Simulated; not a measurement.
System: chalcopyrite AgAlSe2. Method: PBE-D4 (plane waves, PAW).

Settings: plane-wave cutoff 520 eV, 8×8×8 k mesh, Fermi–Dirac smearing 0.01 eV, no spin polarisation, scalar-relativistic PAW data made under PBE.

Cell (relaxed at this level):

```xyz
8
Lattice="-2.9794 2.9794 5.4560 2.9794 -2.9794 5.4560 2.9794 2.9794 -5.4560" Properties=species:S:1:pos:R:3 pbc="T T T"
Al     0.0000     0.0000     5.4560
Al     2.9794     0.0000     2.7280
Ag     0.0000     0.0000     0.0000
Ag     0.0000     2.9794     2.7280
Se     1.2891     1.4897     6.8200
Se     1.4897    -1.2891     4.0920
Se     1.6903     1.4897     1.3640
Se     1.4897     4.2686    -1.3640
```

### Question
What does this level give for the bulk modulus B0, band gap and pressure derivative B′ of the bulk modulus?

### Answer

* **bulk modulus B0**: 59.8 GPa
* **band gap**: 1.23 eV
* **pressure derivative B′ of the bulk modulus**: 4.6

Measured, for comparison: band gap 2.55 eV (temperature not stated, no zero-point or thermal correction, direct or pseudo-direct at Γ; as tabulated in Ghosh et al. (2024), arXiv:2401.16805).

Note: the bulk modulus comes from volumes at which shape and atoms were relaxed.

Spin–orbit coupling is not included.

Computed values are for the static lattice.

The program is a quantum-chemistry and plane-wave code.
